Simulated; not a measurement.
According to plane-wave PAW PBE, MgS in the rock salt structure (Fm-3m) relaxes to a = 5.230 Å. S has 6 nearest neighbours from 2.61 Å (octahedral); Mg has 6 nearest neighbours from 2.61 Å (octahedral). Against the elements it lies at -1.44 eV/atom, with no fitted shifts.

It is gapped at this level: 2.76 eV (indirect). The valence maximum lies at Γ and the conduction minimum at X (3 equivalent valleys). The screened hybrid HSE06 puts the gap at 3.77 eV. Electrons at the band edge weigh 0.29, 0.29, 0.52 mₑ (principal values).

An equation-of-state fit gives a bulk modulus of 73.9 GPa. The relaxed-ion elastic constants in GPa are C11 = 139, C12 = 41.6, C44 = 54.0. The elastic constants imply a Debye temperature near 560 K. Perturbation theory gives ε∞ = 5.41. Letting the ions move raises it to ε0 = 16.4. Born charges are S -2.35, Mg +2.35 e. The phonon dispersion is stable (no imaginary branch). Without the LO–TO term the highest mode at Γ lies at 224 cm⁻¹. Bader charges are S -1.67, Mg +1.67 e.

Measured, for comparison: a (Å) 5.188 [static lattice; 0 K; as given in Tamar Goldzak, Xiao Wang, Hong-Zhou Ye et al., The Journal of Chemical Physics (2022), arXiv:2208.04865] against 5.230; B₀ (GPa) 81.0 [static lattice; 0 K; as given in Tamar Goldzak, Xiao Wang, Hong-Zhou Ye et al., The Journal of Chemical Physics (2022), arXiv:2208.04865] against 73.9; ω_TO (cm⁻¹) 240 [temperature not stated; as given in Artem Chmeruk, Maribel Núñez-Valdez, Applied Physics A (2023), arXiv:2212.11645] against 224. The calculation is for a static lattice.

The cell was relaxed with PBE under the symmetry of its start. The references are the lowest solids computed at this level, not always the standard phases.

Potentials: the later of the program's two PAW sets.
